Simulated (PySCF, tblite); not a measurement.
**carbonyl fluoride (CF2O): geometry, infrared bands, NMR shifts, spin-spin couplings, electronic excitations and core binding energies**

Aim: predict the infrared bands, NMR shifts, spin-spin couplings, electronic excitations and core binding energies of carbonyl fluoride (CF2O) (`O=C(F)F`).

Programs: tblite 0.8.0 and PySCF 2.14.0, with density-fitted response routines of our own. Each step states its level of theory. These are calculated values for one molecule in the gas phase, unless marked as measured. Atoms are numbered from 0 throughout.

**The experiment to reproduce.**

From M. E. Harding, PhD thesis, Mainz 2008 (Harding, Lenhart, Auer, Gauss, JCP 2008, 128, 244111), for the gas: 19F shielding of F2, F3 221.2 ppm.

NIST CCCBDB Release 22 (SRD 101), experimental dipoles reports, for the gas: dipole moment 0.95 D.

The runs below are set against these values where they give the same quantity.

## Step 1: The starting structure

4 atoms, charge 0, multiplicity 1; geometry from: force field or distance geometry start.

Bonds of the start (Å): O0–C1 1.22, C1–F2 1.38, C1–F3 1.37.

## Step 2: Optimising the geometry with GFN2-xTB

The job: settings as JSON, then the geometry in Å.

```
{"job": {"kind": "relax", "xc": "GFN2-xTB", "basis": "xTB"}, "charge": 0, "multiplicity": 1}
O     -0.321900     1.125700     0.805100
C     -0.010700     0.044500     0.333200
F      1.110200    -0.629000     0.778300
F     -0.767300    -0.536500    -0.649900
```

Started as:

```console
OMP_NUM_THREADS=1 python probes_run.py task.json out
```

This one command runs all jobs of the session in turn.

The program printed:

```text
step      E/eV     max force
  0    -425.88724    4.824
  1    -425.97689    7.774
  2    -426.27892    1.157
  3    -426.32780    1.041
  4    -426.37436    0.450
  5    -426.37920    0.207
  6    -426.37959    0.022
  7    -426.37959    0.003
```

Step by step:

```tsv
step	energy from step 0 (eV)	largest force (eV/Å)
0	0.0000	4.8244
1	-0.0897	7.7738
2	-0.3917	1.1566
3	-0.4406	1.0407
4	-0.4871	0.4502
5	-0.4920	0.2068
6	-0.4923	0.0223
7	-0.4923	0.0033
```

Distances of close pairs at the start and the end, largest changes first:

```tsv
bond	before (Å)	after (Å)	change (Å)
C1–F2	1.381	1.317	-0.065
O0–C1	1.220	1.159	-0.061
C1–F3	1.370	1.317	-0.053
```

The final coordinates are the input of the step that follows.

## Step 3: Vibrational analysis with GFN2-xTB

The job: settings as JSON, then the geometry in Å.

```
{"job": {"kind": "ir", "xc": "GFN2-xTB", "basis": "xTB"}, "charge": 0, "multiplicity": 1}
O     -0.317733     1.121067     0.804644
C     -0.023968     0.093449     0.356853
F      1.014287    -0.643455     0.692069
F     -0.662352    -0.566288    -0.586866
```

The program printed:

```text
mode    cm-1     km/mol
  1     514.2     18.23
  2     563.4     28.80
  3     671.9     96.18
  4     940.8     77.03
  5    1084.5    507.26
  6    1979.6    585.56
```

The strongest bands and the atoms that carry them (share of the mass-weighted mode):

```tsv
cm⁻¹	km/mol	atoms
514	18.2	F3 39 %, F2 39 %, O0 13 %
563	28.8	O0 42 %, F2 24 %, F3 24 %
672	96.2	C1 81 %
941	77.0	F3 32 %, F2 32 %, O0 25 %
1084	507.3	C1 72 %, F2 14 %, F3 14 %
1980	585.6	C1 62 %, O0 37 %
```

## Step 4: Relaxing the molecule at PBE0-D3(BJ)/def2-SVP

The job: settings as JSON, then the geometry in Å.

```
{"job": {"xc": "PBE0", "basis": "def2-SVP", "d3": "d3bj", "grid": 1, "shake": 0.01, "kind": "geom"}, "charge": 0, "multiplicity": 1}
O     -0.297320     1.095510     0.808820
C     -0.029650     0.088920     0.354700
F      0.994090    -0.645770     0.683420
F     -0.629120    -0.564030    -0.590390
```

The program printed:

```text
step   0  E = -312.47060873  max force = 0.069429
step   1  E = -312.47382699  max force = 0.014865
step   2  E = -312.47399769  max force = 0.005424
step   3  E = -312.47400772  max force = 0.003326
step   4  E = -312.47410116  max force = 0.000633
step   5  E = -312.47409952  max force = 0.001078
step   6  E = -312.47410525  max force = 0.000316
optimisation converged
```

It took 4.7 s on 1 thread of Intel Xeon Platinum 8488C, shared host; peak memory 0.27 GiB.

The steps of the relaxation:

```tsv
step	energy from step 0 (eV)	largest force component (eV/Å)
0	0.0000	3.5702
1	-0.0876	0.7644
2	-0.0922	0.2789
3	-0.0925	0.1710
4	-0.0950	0.0326
5	-0.0950	0.0554
6	-0.0951	0.0162
```

Close pairs (by a distance rule), those that changed most:

```tsv
bond	before (Å)	after (Å)	change (Å)
O0–C1	1.136	1.171	+0.035
C1–F3	1.296	1.307	+0.011
C1–F2	1.302	1.307	+0.005
```

The next job starts from the end point, and lists it.

```tsv
at the end point	value
point group (found at 0.08 Å tolerance)	C2v
rotational constants (GHz, main isotopes)	11.895, 11.838, 5.933
dipole moment (D)	1.12
```

## Step 5: Nuclear shieldings: PBE0/pcSseg-1

The job: settings as JSON, then the geometry in Å.

```
{"job": {"kind": "nmr", "xc": "PBE0", "basis": "pcSseg-1"}, "charge": 0, "multiplicity": 1}
O     -0.347305     1.056812     0.793596
C     -0.062863     0.027963     0.311742
F      0.943714    -0.731039     0.656937
F     -0.698776    -0.562616    -0.664959
```

Method: GIAO PBE0/pcSseg-1 NMR shielding, non-relativistic, gas phase.

The program printed:

```text
coarse grid: 4344 points
cycle   1  E = -312.4695638530  dE =  8.528e-01  |g| = 9.828e-01  |ddm| = 1.793e+00
cycle   2  E = -312.0331861015  dE =  4.364e-01  |g| = 1.863e+00  |ddm| = 1.255e+00
cycle   3  E = -312.6324312912  dE = -5.992e-01  |g| = 2.520e-01  |ddm| = 9.081e-01
cycle   4  E = -312.6418722724  dE = -9.441e-03  |g| = 7.399e-02  |ddm| = 1.448e-01
cycle   5  E = -312.6426673937  dE = -7.951e-04  |g| = 7.500e-03  |ddm| = 2.818e-02
cycle   6  E = -312.6426778481  dE = -1.045e-05  |g| = 1.511e-03  |ddm| = 3.988e-03
cycle   7  E = -312.6426782570  dE = -4.089e-07  |g| = 3.302e-04  |ddm| = 8.579e-04
final grid: 45624 points
cycle   8  E = -312.6887109608  dE = -8.659e-06  |g| = 8.855e-03  |ddm| = 1.020e-02
cycle   9  E = -312.6886777812  dE =  3.318e-05  |g| = 1.637e-02  |ddm| = 1.102e-02
cycle  10  E = -312.6887238942  dE = -4.611e-05  |g| = 1.179e-03  |ddm| = 7.563e-03
cycle  11  E = -312.6887240981  dE = -2.039e-07  |g| = 7.855e-05  |ddm| = 4.858e-04
cycle  12  E = -312.6887240993  dE = -1.120e-09  |g| = 2.335e-05  |ddm| = 5.593e-05
cycle  13  E = -312.6887240994  dE = -9.754e-11  |g| = 5.588e-06  |ddm| = 1.452e-05
converged SCF energy = -312.6887240994

GIAO shielding tensors (ppm)
atom      isotropic    diamagn.    paramagn.     s11        s22        s33       span
  0 O       11.892     397.116    -385.224   -172.543    -52.234    260.453    432.996
  1 C       41.067     248.086    -207.019    -68.340     37.763    153.778    222.118
  2 F      199.109     471.445    -272.336     46.096    219.269    331.962    285.866
  3 F      199.010     471.992    -272.982     46.178    219.333    331.520    285.342
```

Run time: 2.3 s. Hardware: 1 thread of Intel Xeon Platinum 8488C, shared host; peak memory 0.33 GiB.

Shifts follow as δ = σ(reference) − σ, with reference shieldings (ppm) from runs at the same level and on the same kind of geometry: 13C TMS 184.4, 19F CFCl3 177.2, 17O H2O 334.6. The references are single molecules in the gas phase, so shifts against H2O, NH3, PH3, H3PO4 or CFCl3 are not on the usual liquid scales and can be off by tens of ppm. Atoms listed in one row are averaged.

```tsv
atoms	environment	σ (ppm)	δ (ppm)	δ scaled to CDCl3	measured
C1	carbonyl carbon	41.1	143.3	138.7	–
O0	carbonyl oxygen	11.9	322.7	–	–
F2, F3	fluorine bonded to C	199.1	-21.8	–	221.2 (σ)
```

The scaled column applies a straight-line fit of computed shieldings to shifts measured in CDCl3, and one for carbons that bear F (root-mean-square error 0.21 ppm for H, 2.0 ppm for C).

Measured values: gas, 300 K; M. E. Harding, PhD thesis, Mainz 2008 (Harding, Lenhart, Auer, Gauss, JCP 2008, 128, 244111). (σ) marks an absolute shielding.

Charges from the same density, by scheme (e):

```tsv
atoms	Mulliken	IAO	Hirshfeld	ESP fit
O0	-0.34	-0.39	-0.22	-0.47
C1	0.77	0.85	0.33	0.88
F2, F3	-0.21	-0.23	-0.05	-0.20
```

Mayer bond orders: O0–C1 2.11, C1–F2 1.07, C1–F3 1.07.

## Step 6: Indirect couplings: B3LYP/pcJ-1

The job: settings as JSON, then the geometry in Å.

```
{"job": {"kind": "j", "xc": "B3LYP", "basis": "pcJ-1"}, "charge": 0, "multiplicity": 1}
O     -0.347305     1.056812     0.793596
C     -0.062863     0.027963     0.311742
F      0.943714    -0.731039     0.656937
F     -0.698776    -0.562616    -0.664959
```

Level: B3LYP/pcJ-1 indirect spin-spin coupling, non-relativistic, gas phase.

The program printed:

```text
coarse grid: 4344 points
cycle   1  E = -312.7854649444  dE =  8.422e-01  |g| = 1.054e+00  |ddm| = 1.863e+00
cycle   2  E = -312.1898524659  dE =  5.956e-01  |g| = 2.132e+00  |ddm| = 1.363e+00
cycle   3  E = -312.9614349450  dE = -7.716e-01  |g| = 3.101e-01  |ddm| = 1.024e+00
cycle   4  E = -312.9750175629  dE = -1.358e-02  |g| = 1.003e-01  |ddm| = 1.766e-01
cycle   5  E = -312.9764159276  dE = -1.398e-03  |g| = 1.105e-02  |ddm| = 3.743e-02
cycle   6  E = -312.9764374842  dE = -2.156e-05  |g| = 3.244e-03  |ddm| = 6.409e-03
cycle   7  E = -312.9764393073  dE = -1.823e-06  |g| = 4.157e-04  |ddm| = 1.646e-03
final grid: 45624 points
cycle   8  E = -313.0203543081  dE = -1.215e-04  |g| = 5.056e-03  |ddm| = 8.428e-03
cycle   9  E = -313.0203484178  dE =  5.890e-06  |g| = 7.643e-03  |ddm| = 4.711e-03
cycle  10  E = -313.0203571434  dE = -8.726e-06  |g| = 1.240e-03  |ddm| = 3.411e-03
cycle  11  E = -313.0203573322  dE = -1.887e-07  |g| = 7.056e-04  |ddm| = 8.325e-04
cycle  12  E = -313.0203574047  dE = -7.256e-08  |g| = 4.711e-05  |ddm| = 2.939e-04
cycle  13  E = -313.0203574051  dE = -4.013e-10  |g| = 8.341e-06  |ddm| = 2.974e-05
converged SCF energy = -313.0203574051

Indirect spin-spin couplings (Hz)
  i      j    bonds     total        FC       PSO       DSO        SD
  0 O    1 C    1     21.473    18.912     7.560    -0.140    -4.859
  0 O    2 F    2     55.200     6.383    55.232     0.315    -6.729
  0 O    3 F    2     55.097     6.189    55.344     0.314    -6.750
  1 C    2 F    1   -403.916  -357.051   -46.872     1.205    -1.198
  1 C    3 F    1   -403.252  -356.300   -46.934     1.205    -1.223
  2 F    3 F    2   -249.294    39.952  -313.753    -1.058    25.565
```

Wall time 3.1 s (1 thread of Intel Xeon Platinum 8488C, shared host); peak memory 0.38 GiB.

Couplings of 1 Hz or more, nine at most for each number of bonds, with means over like pairs (isotopes 13C, 19F, 17O):

```tsv
pair	bonds	J (Hz)	Fermi contact (Hz)	measured size
C1–F2	1	-403.6	-356.7	308.0
O0–C1	1	21.5	18.9	–
F2–F3	2	-249.3	40.0	–
O0–F2	2	55.1	6.3	–
```

Measured values: Jessen and Sauer, arXiv:2312.00705; CC3 and CCSD from Faber, Sauer, Gauss 2017.

Quadrupole couplings from the field gradients of the same density:

```tsv
atom	isotope	eQq/h (MHz)	η
O0	17O	9.077	0.21
```

(Part 1 of 2 ends here.)
